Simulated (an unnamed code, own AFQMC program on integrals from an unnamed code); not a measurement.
# SiNH5 (singlet): quantum Monte Carlo beside coupled cluster at distance N1–H4 along a hydrogen transfer = 1.121 Å, cc-pVDZ

How near does AFQMC come to the top of the ladder for SiNH5 (singlet)?

Program: unnamed code, Gaussian basis, and an in-house AFQMC program on its integrals; all values are calculated. Level of theory: cc-pVDZ, frozen cores. These are calculated values, not measurements.

Plan: PBE (unrestricted); CCSD(T) on RHF; r2SCAN (unrestricted); PBE0 (unrestricted); CCSDT(Q) on RHF; B3LYP (unrestricted); CCSD(T) on RHF; wB97M-V (unrestricted); CCSD(T) on RHF; B2PLYP (unrestricted); PBE (unrestricted); r2SCAN (unrestricted); PBE0 (unrestricted); B3LYP (unrestricted); wB97M-V (unrestricted); B2PLYP (unrestricted); Phaseless AFQMC, CISD trial on RHF; UHF; CCSD(T) on UHF; CCSDT(Q) on UHF; Phaseless AFQMC, CISD trial on UHF.

1 further run of the same task is left out (it didn't finish).

## 1. What is computed

The geometry derives from fragments relaxed apart (PBE0/def2-TZVP) and kept rigid, so it is no stationary point. A hydrogen atom is moved between rigid fragments.

7 atoms, charge 0, spin multiplicity 1.

Atoms are counted from 1 here; the program's logs count them from 0.

Bond lengths: N1–H2 1.012 Å, N1–H3 1.012 Å, N1–H4 1.121 Å, H4–Si5 1.712 Å, Si5–H6 1.526 Å, Si5–H7 1.526 Å. Angles: H2–N1–H3 107.1°, H2–N1–H4 107.1°, H3–N1–H4 107.1°, N1–H4–Si5 180.0°, H4–Si5–H6 113.7°, H4–Si5–H7 113.7°, H6–Si5–H7 91.2°.

## 2. PBE (unrestricted)

in.yaml

```yaml
crystal:
  periodic: [false, false, false]
  atoms:
    - {symbol: N, position_ang: [-1.846773, 0.025300, -0.018825]}
    - {symbol: H, position_ang: [-2.144053, 0.993134, -0.018825]}
    - {symbol: H, position_ang: [-2.144052, -0.376999, 0.861435]}
    - {symbol: H, position_ang: [-0.725773, 0.025300, -0.018825]}
    - {symbol: Si, position_ang: [0.986227, 0.025300, -0.018825]}
    - {symbol: H, position_ang: [1.598408, -0.848984, 1.071187]}
    - {symbol: H, position_ang: [1.598407, -0.848984, -1.108837]}
basis:
  gaussian: {orbitals: cc-pVDZ}
magnetization: {spin_polarized: true, initial_magnetization: 0}
hamiltonian: {xc: {name: PBE}}
output: {orbitals: {seedname: orbitals}}
```

Command:

```sh
$ dft run in.yaml --threads 1 --pin off --events-out ev --progress --plain --max-ram 5632MiB --backend cpu
```

Log:

```text
Functional definition: PBE
  name "PBE"
  cite "Perdew, Burke & Ernzerhof, Phys. Rev. Lett. 77, 3865 (1996) doi:10.1103/PhysRevLett.77.3865"
  parent pbe
  parameter kappa = 0.804
  parameter beta = 0.06672455060314922
  exchange = pbe_x(kappa = kappa, mu = beta*pi^2/3)
  correlation = pbe_c(beta = beta)
726 factors; their error is unknown
mean field evaluation 1: about -9431.1679 eV, gradient 4.3e1 eV
mean field evaluation 2: about -9366.6861 eV, gradient 9.4e1 eV
mean field evaluation 4: about -9438.8616 eV, gradient 9.9e0 eV
mean field evaluation 8: about -9439.8557 eV, gradient 2.0e-1 eV
mean field evaluation 16: about -9439.8378 eV, gradient 4.9e-4 eV
mean field evaluation 32: about -9439.4505 eV, gradient 2.4e0 eV
mean field -9439.83779754 eV, -346.9076405079 hartree, gradient 1.2e-5 eV, S^2 0.000000; 3 other end points of the search recorded, 0 dependent functions left out
reference -9439.83783155 eV, -346.9076417576 hartree; 13, 13 occupied and 44, 44 virtual orbitals, 726 factors
Total energy: -9439.83783155 eV, -346.9076417576 hartree
```

It took 1.6 s on 1 thread of AMD EPYC 7R13 (Zen 3), shared host; peak memory 1.6 GiB.

From the report: ⟨S²⟩ of the determinant 0.000 (pure singlet: 0.00).

## 3. CCSD(T) on RHF

in.yaml: that of step 2 with these lines changed.

```diff
@@ -12,4 +12,3 @@
   gaussian: {orbitals: cc-pVDZ}
-magnetization: {spin_polarized: true, initial_magnetization: 0}
-hamiltonian: {xc: {name: PBE}}
-output: {orbitals: {seedname: orbitals}}
+magnetization: {spin_polarized: false}
+correlation: {method: ccsd_t, electrons: outside_noble_gas, hamiltonian_folder: ham}
```

Command:

```sh
$ dft run in.yaml --threads 1 --pin off --events-out ev --progress --plain --max-ram 16896MiB --backend cuda --devices 0, --max-vram 18GiB
```

Log (excerpt; [...] marks lines left out):

```text
Functional definition: HF
  name "HF"
  cite "Fock, Z. Phys. 61, 126 (1930) doi:10.1007/BF01340294"
  parent pbe
[...]
534 factors; integrals over basis functions are off by at most 1.3e-3 eV
[...]
mean field -9419.63110924 eV, -346.1650584092 hartree, gradient 3.0e-6 eV, S^2 0.000000; 0 other end points of the search recorded, 0 dependent functions left out; unrestricted orbitals would lower it
6 core orbitals not correlated: weight in the atoms' cores, before any rotation towards them, 1.000 or more for the frozen orbitals, at most 0.000 for the correlated occupied ones
reference -9419.63110924 eV, -346.1650584092 hartree; 7, 7 occupied and 44, 44 virtual orbitals, 534 factors
second order -7.93151643 eV of doubles, -0.00000000 eV of singles
cycle   1  -8.65741635 eV  change   -7.3e-1 eV  update   7.8e-2
[...]
cycle  13  -9.04679333 eV  change   -5.8e-6 eV  update   1.1e-5
perturbative correction -0.24193381 eV, -0.0088909036 hartree
Total energy: -9428.91983638 eV, -346.5064128354 hartree
```

Wall time 5 s (1 × NVIDIA H100 80GB HBM3 with 1 thread of AMD EPYC 7R13 (Zen 3), shared host); peak host memory 1.6 GiB.

From the report: correlation -9.2887 eV; T1 0.014; largest double amplitude 0.10.

This run also writes the integrals to the folder ham.

## 4. r2SCAN (unrestricted)

in.yaml: that of step 3 with these lines changed.

```diff
@@ -12,3 +12,3 @@
   gaussian: {orbitals: cc-pVDZ}
-magnetization: {spin_polarized: false}
-correlation: {method: ccsd_t, electrons: outside_noble_gas, hamiltonian_folder: ham}
+magnetization: {spin_polarized: true, initial_magnetization: 0}
+hamiltonian: {xc: {name: r2SCAN}}
```

Command:

```sh
$ dft run in.yaml --threads 1 --pin off --events-out ev --progress --plain --max-ram 5632MiB --backend cpu
```

Log:

```text
Functional definition: r2SCAN
  name "r2SCAN"
  cite "Furness, Kaplan, Ning, Perdew & Sun, J. Phys. Chem. Lett. 11, 8208 (2020) doi:10.1021/acs.jpclett.0c02405"
  cite "Furness, Kaplan, Ning, Perdew & Sun, J. Phys. Chem. Lett. 11, 9248 (2020) doi:10.1021/acs.jpclett.0c03077"
  parent r2scan
  parameter k0 = 0.174
  parameter k1 = 0.065
  parameter a1 = 4.9479
  exchange = r2scan_x(k0 = k0, k1 = k1, a1 = a1)
  correlation = r2scan_c
726 factors; their error is unknown
mean field evaluation 1: about -9436.9557 eV, gradient 4.0e1 eV
mean field evaluation 2: about -9384.0947 eV, gradient 8.5e1 eV
mean field evaluation 4: about -9443.8783 eV, gradient 5.8e0 eV
mean field evaluation 8: about -9444.1966 eV, gradient 1.2e-1 eV
mean field evaluation 16: about -9444.1976 eV, gradient 2.8e-1 eV
mean field evaluation 32: about -9444.0882 eV, gradient 1.5e0 eV
mean field -9444.20015559 eV, -347.0679542092 hartree, gradient 1.4e-5 eV, S^2 0.109390; 5 other end points of the search recorded, 0 dependent functions left out
reference -9444.20016585 eV, -347.0679545864 hartree; 13, 13 occupied and 44, 44 virtual orbitals, 726 factors
Total energy: -9444.20016585 eV, -347.0679545864 hartree
```

Wall time 6.5 s (1 thread of AMD EPYC 7R13 (Zen 3), shared host); peak memory 1.6 GiB.

From the report: ⟨S²⟩ of the determinant 0.109 (pure singlet: 0.00).

## 5. PBE0 (unrestricted)

in.yaml: that of step 4 with these lines changed.

```diff
@@ -13,2 +13,3 @@
 magnetization: {spin_polarized: true, initial_magnetization: 0}
-hamiltonian: {xc: {name: r2SCAN}}
+hamiltonian: {xc: {name: PBE0}}
+output: {orbitals: {seedname: orbitals}}
```

Same command.

Log:

```text
Functional definition: PBE0
  name "PBE0"
  cite "Adamo & Barone, J. Chem. Phys. 110, 6158 (1999) doi:10.1063/1.478522"
  cite "Perdew, Burke & Ernzerhof, Phys. Rev. Lett. 77, 3865 (1996) doi:10.1103/PhysRevLett.77.3865"
  parent pbe
  parameter a = 0.25
  parameter kappa = 0.804
  parameter beta = 0.06672455060314922
  exchange = (1 - a)*pbe_x(kappa = kappa, mu = beta*pi^2/3) + a*exact_x
  correlation = pbe_c(beta = beta)
534 factors; integrals over basis functions are off by at most 1.3e-3 eV
mean field evaluation 1: about -9434.8824 eV, gradient 3.6e1 eV
mean field evaluation 2: about -9393.8409 eV, gradient 7.6e1 eV
mean field evaluation 4: about -9440.5494 eV, gradient 2.1e0 eV
mean field evaluation 8: about -9440.6975 eV, gradient 4.4e-1 eV
mean field evaluation 16: about -9440.6990 eV, gradient 1.6e-4 eV
mean field -9440.69904810 eV, -346.9392908820 hartree, gradient 9.3e-6 eV, S^2 0.000000; 1 other end points of the search recorded, 0 dependent functions left out
reference -9440.69907330 eV, -346.9392918081 hartree; 13, 13 occupied and 44, 44 virtual orbitals, 534 factors
Total energy: -9440.69907330 eV, -346.9392918081 hartree
```

It took 2.6 s on 1 thread of AMD EPYC 7R13 (Zen 3), shared host; peak memory 1.6 GiB.

From the report: ⟨S²⟩ of the determinant 0.000 (pure singlet: 0.00).

## 6. CCSDT(Q) on RHF

in.yaml: that of step 5 with these lines changed.

```diff
@@ -12,4 +12,3 @@
   gaussian: {orbitals: cc-pVDZ}
-magnetization: {spin_polarized: true, initial_magnetization: 0}
-hamiltonian: {xc: {name: PBE0}}
-output: {orbitals: {seedname: orbitals}}
+magnetization: {spin_polarized: false}
+correlation: {method: ccsdt_q, electrons: outside_noble_gas}
```

Command:

```sh
$ dft run in.yaml --threads 1 --pin off --events-out ev --progress --plain --max-ram 16896MiB --backend cuda --devices 0, --max-vram 18GiB
```

Log (excerpt; [...] marks lines left out):

```text
Functional definition: HF
  name "HF"
  cite "Fock, Z. Phys. 61, 126 (1930) doi:10.1007/BF01340294"
  parent pbe
[...]
1097 factors; integrals over basis functions are off by at most 2.5e-7 eV
[...]
mean field -9419.63115242 eV, -346.1650599963 hartree, gradient 3.1e-6 eV, S^2 0.000000; 0 other end points of the search recorded, 0 dependent functions left out; unrestricted orbitals would lower it
6 core orbitals not correlated: weight in the atoms' cores, before any rotation towards them, 1.000 or more for the frozen orbitals, at most 0.000 for the correlated occupied ones
reference -9419.63115242 eV, -346.1650599963 hartree; 7, 7 occupied and 44, 44 virtual orbitals, 1097 factors
second order -7.93156550 eV of doubles, -0.00000000 eV of singles
cycle   1  -8.65740863 eV  change   -7.3e-1 eV  update   8.7e-2
[...]
cycle  19  -9.31961283 eV  change   -2.4e-7 eV  update   1.3e-6
perturbative correction -0.01968575 eV, -0.0007234380 hartree
Total energy: -9428.97045100 eV, -346.5082728886 hartree
```

Wall time 7 s (1 × NVIDIA H100 80GB HBM3 with 1 thread of AMD EPYC 7R13 (Zen 3), shared host); peak host memory 1.6 GiB.

From the report: correlation -9.3393 eV; T1 0.015; largest double amplitude 0.13.

## 7. B3LYP (unrestricted)

in.yaml: that of step 6 with these lines changed.

```diff
@@ -12,3 +12,3 @@
   gaussian: {orbitals: cc-pVDZ}
-magnetization: {spin_polarized: false}
-correlation: {method: ccsdt_q, electrons: outside_noble_gas}
+magnetization: {spin_polarized: true, initial_magnetization: 0}
+hamiltonian: {xc: {name: B3LYP}}
```

Command:

```sh
$ dft run in.yaml --threads 1 --pin off --events-out ev --progress --plain --max-ram 5632MiB --backend cpu
```

Log (excerpt; [...] marks lines left out):

```text
Functional definition: B3LYP
  name "B3LYP"
  cite "Stephens, Devlin, Chabalowski & Frisch, J. Phys. Chem. 98, 11623 (1994) doi:10.1021/j100096a001"
  cite "Becke, Phys. Rev. A 38, 3098 (1988) doi:10.1103/PhysRevA.38.3098"
  cite "Lee, Yang & Parr, Phys. Rev. B 37, 785 (1988) doi:10.1103/PhysRevB.37.785"
  cite "Vosko, Wilk & Nusair, Can. J. Phys. 58, 1200 (1980) doi:10.1139/p80-159"
[...]
534 factors; integrals over basis functions are off by at most 1.3e-3 eV
[...]
mean field -9446.65596397 eV, -347.1582035025 hartree, gradient 8.8e-6 eV, S^2 0.000000; 1 other end points of the search recorded, 0 dependent functions left out
reference -9446.65619866 eV, -347.1582121273 hartree; 13, 13 occupied and 44, 44 virtual orbitals, 534 factors
Total energy: -9446.65619866 eV, -347.1582121273 hartree
```

Wall time 1.9 s (1 thread of AMD EPYC 7R13 (Zen 3), shared host); peak memory 1.6 GiB.

From the report: ⟨S²⟩ of the determinant 0.000 (pure singlet: 0.00).

## 8. CCSD(T) on RHF

in.yaml: that of step 7 with these lines changed.

```diff
@@ -11,4 +11,4 @@
 basis:
-  gaussian: {orbitals: cc-pVDZ}
-magnetization: {spin_polarized: true, initial_magnetization: 0}
-hamiltonian: {xc: {name: B3LYP}}
+  gaussian: {orbitals: def2-TZVPP}
+magnetization: {spin_polarized: false}
+correlation: {method: ccsd_t, electrons: outside_noble_gas}
```

Command:

```sh
$ dft run in.yaml --threads 1 --pin off --events-out ev --progress --plain --max-ram 16896MiB --backend cuda --devices 0, --max-vram 18GiB
```

Log (excerpt; [...] marks lines left out):

```text
Functional definition: HF
  name "HF"
  cite "Fock, Z. Phys. 61, 126 (1930) doi:10.1007/BF01340294"
  parent pbe
[...]
815 factors; integrals over basis functions are off by at most 1.3e-3 eV
[...]
mean field -9420.49269791 eV, -346.1967212090 hartree, gradient 4.4e-6 eV, S^2 0.000000; 0 other end points of the search recorded, 0 dependent functions left out; unrestricted orbitals would lower it
6 core orbitals not correlated: weight in the atoms' cores, before any rotation towards them, 1.000 or more for the frozen orbitals, at most 0.000 for the correlated occupied ones
reference -9420.49269791 eV, -346.1967212090 hartree; 7, 7 occupied and 130, 130 virtual orbitals, 815 factors
second order -9.88005384 eV of doubles, -0.00000000 eV of singles
cycle   1  -10.43943676 eV  change   -5.6e-1 eV  update   8.0e-2
[...]
cycle  13  -10.84485516 eV  change   -1.1e-5 eV  update   1.4e-5
perturbative correction -0.40786080 eV, -0.0149886081 hartree
Total energy: -9431.74541388 eV, -346.6102508933 hartree
```

Wall time 3.5 s (1 × NVIDIA H100 80GB HBM3 with 1 thread of AMD EPYC 7R13 (Zen 3), shared host); peak host memory 1.6 GiB.

From the report: correlation -11.2527 eV; T1 0.015; largest double amplitude 0.09.

## 9. wB97M-V (unrestricted)

in.yaml: that of step 8 with these lines changed.

```diff
@@ -11,4 +11,5 @@
 basis:
-  gaussian: {orbitals: def2-TZVPP}
-magnetization: {spin_polarized: false}
-correlation: {method: ccsd_t, electrons: outside_noble_gas}
+  gaussian: {orbitals: cc-pVDZ}
+magnetization: {spin_polarized: true, initial_magnetization: 0}
+hamiltonian: {xc: {name: wB97M-V}}
+output: {orbitals: {seedname: orbitals}}
```

Command:

```sh
$ dft run in.yaml --threads 1 --pin off --events-out ev --progress --plain --max-ram 5632MiB --backend cpu
```

Log (excerpt; [...] marks lines left out):

```text
Functional definition: wB97M-V
  name "wB97M-V"
  cite "Mardirossian & Head-Gordon, J. Chem. Phys. 144, 214110 (2016) doi:10.1063/1.4952647"
  cite "Becke, J. Chem. Phys. 107, 8554 (1997) doi:10.1063/1.475007"
  cite "Vydrov & Van Voorhis, J. Chem. Phys. 133, 244103 (2010) doi:10.1063/1.3521275"
  # Of w^i u^j: cxij and so on, Table III.
[...]
  gx(w, u) = 1 - cx + cx01*u + cx10*w
  gss(w, u) = css00 + css04*u^4 + css10*w + css20*w^2 + css43*w^4*u^3
  gos(w, u) = cos00 + cos10*w + (cos20 + cos21*u)*w^2 + (cos60 + cos61*u)*w^6
[...]
      + integral(e_c_pw_mod_opposite_spin*gos(b97_w_opposite, b97_u_opposite)) + vv10(b, c)
534 factors; integrals over basis functions are off by at most 1.3e-3 eV
193 factors; integrals over basis functions are off by at most 1.1e-5 eV
[...]
mean field -9444.19416660 eV, -347.0677341180 hartree, gradient 7.5e-6 eV, S^2 0.000000; 1 other end points of the search recorded, 0 dependent functions left out
reference -9444.19420372 eV, -347.0677354820 hartree; 13, 13 occupied and 44, 44 virtual orbitals, 534 factors
Total energy: -9444.19420372 eV, -347.0677354820 hartree
```

Wall time 6.5 s (1 thread of AMD EPYC 7R13 (Zen 3), shared host); peak memory 1.6 GiB.

From the report: ⟨S²⟩ of the determinant 0.000 (pure singlet: 0.00).

## 10. CCSD(T) on RHF

in.yaml: that of step 9 with these lines changed.

```diff
@@ -11,5 +11,4 @@
 basis:
-  gaussian: {orbitals: cc-pVDZ}
-magnetization: {spin_polarized: true, initial_magnetization: 0}
-hamiltonian: {xc: {name: wB97M-V}}
-output: {orbitals: {seedname: orbitals}}
+  gaussian: {orbitals: "def2-QZVPP.json"}
+magnetization: {spin_polarized: false}
+correlation: {method: ccsd_t, electrons: outside_noble_gas}
```

Command:

```sh
$ dft run in.yaml --threads 1 --pin off --events-out ev --progress --plain --max-ram 16896MiB --backend cuda --devices 0, --max-vram 18GiB
```

Log (excerpt; [...] marks lines left out):

```text
Functional definition: HF
  name "HF"
  cite "Fock, Z. Phys. 61, 126 (1930) doi:10.1007/BF01340294"
  parent pbe
[...]
1629 factors; integrals over basis functions are off by at most 8.9e-4 eV
[...]
mean field -9420.81203495 eV, -346.2084566288 hartree, gradient 3.5e-6 eV, S^2 0.000000; 0 other end points of the search recorded, 0 dependent functions left out; unrestricted orbitals would lower it
6 core orbitals not correlated: weight in the atoms' cores, before any rotation towards them, 1.000 or more for the frozen orbitals, at most 0.000 for the correlated occupied ones
reference -9420.81203495 eV, -346.2084566288 hartree; 7, 7 occupied and 264, 264 virtual orbitals, 1629 factors
second order -10.55108323 eV of doubles, -0.00000000 eV of singles
cycle   1  -10.95711465 eV  change   -4.1e-1 eV  update   8.1e-2
[...]
cycle  13  -11.37155674 eV  change   -7.9e-6 eV  update   1.5e-5
perturbative correction -0.45701256 eV, -0.0167949020 hartree
Total energy: -9432.64060425 eV, -346.6431485329 hartree
```

Wall time 5.5 s (1 × NVIDIA H100 80GB HBM3 with 1 thread of AMD EPYC 7R13 (Zen 3), shared host); peak host memory 1.6 GiB.

From the report: correlation -11.8286 eV; T1 0.015; largest double amplitude 0.09.

## 11. B2PLYP (unrestricted)

in.yaml: that of step 10 with these lines changed.

```diff
@@ -11,4 +11,5 @@
 basis:
-  gaussian: {orbitals: "def2-QZVPP.json"}
-magnetization: {spin_polarized: false}
-correlation: {method: ccsd_t, electrons: outside_noble_gas}
+  gaussian: {orbitals: cc-pVDZ}
+magnetization: {spin_polarized: true, initial_magnetization: 0}
+hamiltonian: {xc: {name: B2PLYP}}
+correlation: {electrons: outside_noble_gas}
```

Command:

```sh
$ dft run in.yaml --threads 1 --pin off --events-out ev --progress --plain --max-ram 5632MiB --backend cpu
```

Log (excerpt; [...] marks lines left out):

```text
Functional definition: B2PLYP
  name "B2PLYP"
  cite "Grimme, J. Chem. Phys. 124, 034108 (2006) doi:10.1063/1.2148954"
  cite "Becke, Phys. Rev. A 38, 3098 (1988) doi:10.1103/PhysRevA.38.3098"
  cite "Lee, Yang & Parr, Phys. Rev. B 37, 785 (1988) doi:10.1103/PhysRevB.37.785"
[...]
534 factors; integrals over basis functions are off by at most 1.3e-3 eV
[...]
mean field -9438.01648530 eV, -346.8407085175 hartree, gradient 3.3e-6 eV, S^2 0.131974; 4 other end points of the search recorded, 0 dependent functions left out
6 core orbitals not correlated: weight in the atoms' cores, before any rotation towards them, 1.000 or more for the frozen orbitals, at most 0.000 for the correlated occupied ones
reference -9438.01663393 eV, -346.8407139796 hartree; 7, 7 occupied and 44, 44 virtual orbitals, 534 factors
second order -9.68449576 eV of doubles, -0.00000000 eV of singles
Total energy: -9440.63144779 eV, -346.9368066165 hartree
```

It took 3.3 s on 1 thread of AMD EPYC 7R13 (Zen 3), shared host; peak memory 1.6 GiB.

From the report: ⟨S²⟩ of the determinant 0.132 (pure singlet: 0.00).

## 12. PBE (unrestricted)

in.yaml: that of step 11 with these lines changed.

```diff
@@ -11,5 +11,5 @@
 basis:
-  gaussian: {orbitals: cc-pVDZ}
+  gaussian: {orbitals: def2-TZVP}
 magnetization: {spin_polarized: true, initial_magnetization: 0}
-hamiltonian: {xc: {name: B2PLYP}}
-correlation: {electrons: outside_noble_gas}
+hamiltonian: {xc: {name: PBE}}
+output: {orbitals: {seedname: orbitals}}
```

The command is unchanged.

Log:

```text
Functional definition: PBE
  name "PBE"
  cite "Perdew, Burke & Ernzerhof, Phys. Rev. Lett. 77, 3865 (1996) doi:10.1103/PhysRevLett.77.3865"
  parent pbe
  parameter kappa = 0.804
  parameter beta = 0.06672455060314922
  exchange = pbe_x(kappa = kappa, mu = beta*pi^2/3)
  correlation = pbe_c(beta = beta)
627 factors; their error is unknown
mean field evaluation 1: about -9429.4818 eV, gradient 5.2e1 eV
mean field evaluation 2: about -9352.1308 eV, gradient 1.0e2 eV
mean field evaluation 4: about -9439.4568 eV, gradient 1.3e1 eV
mean field evaluation 8: about -9440.9016 eV, gradient 2.6e-1 eV
mean field evaluation 16: about -9440.8882 eV, gradient 4.0e-4 eV
mean field evaluation 32: about -9440.2270 eV, gradient 9.1e0 eV
mean field -9440.88823461 eV, -346.9462433582 hartree, gradient 1.3e-5 eV, S^2 0.000000; 2 other end points of the search recorded, 0 dependent functions left out
reference -9440.88827042 eV, -346.9462446741 hartree; 13, 13 occupied and 85, 85 virtual orbitals, 627 factors
Total energy: -9440.88827042 eV, -346.9462446741 hartree
```

Run time: 2.4 s. Hardware: 1 thread of AMD EPYC 7R13 (Zen 3), shared host; peak memory 1.6 GiB.

From the report: ⟨S²⟩ of the determinant 0.000 (pure singlet: 0.00).

## 13. r2SCAN (unrestricted)

in.yaml: that of step 12 with these lines changed.

```diff
@@ -13,3 +13,2 @@
 magnetization: {spin_polarized: true, initial_magnetization: 0}
-hamiltonian: {xc: {name: PBE}}
-output: {orbitals: {seedname: orbitals}}
+hamiltonian: {xc: {name: r2SCAN}}
```

Launched as before.

Log:

```text
Functional definition: r2SCAN
  name "r2SCAN"
  cite "Furness, Kaplan, Ning, Perdew & Sun, J. Phys. Chem. Lett. 11, 8208 (2020) doi:10.1021/acs.jpclett.0c02405"
  cite "Furness, Kaplan, Ning, Perdew & Sun, J. Phys. Chem. Lett. 11, 9248 (2020) doi:10.1021/acs.jpclett.0c03077"
  parent r2scan
  parameter k0 = 0.174
  parameter k1 = 0.065
  parameter a1 = 4.9479
  exchange = r2scan_x(k0 = k0, k1 = k1, a1 = a1)
  correlation = r2scan_c
627 factors; their error is unknown
mean field evaluation 1: about -9435.5461 eV, gradient 4.7e1 eV
mean field evaluation 2: about -9374.0395 eV, gradient 9.4e1 eV
mean field evaluation 4: about -9444.6744 eV, gradient 7.6e0 eV
mean field evaluation 8: about -9445.1383 eV, gradient 1.4e-1 eV
mean field evaluation 16: about -9445.1234 eV, gradient 1.1e-4 eV
mean field evaluation 32: about -9445.1286 eV, gradient 7.6e-6 eV
mean field -9445.12858625 eV, -347.1020734065 hartree, gradient 7.7e-6 eV, S^2 0.130458; 3 other end points of the search recorded, 0 dependent functions left out
reference -9445.12859942 eV, -347.1020738905 hartree; 13, 13 occupied and 85, 85 virtual orbitals, 627 factors
Total energy: -9445.12859942 eV, -347.1020738905 hartree
```

Wall time 9.5 s (1 thread of AMD EPYC 7R13 (Zen 3), shared host); peak memory 1.6 GiB.

From the report: ⟨S²⟩ of the determinant 0.130 (pure singlet: 0.00).

(Continued in part 2 of 2.)
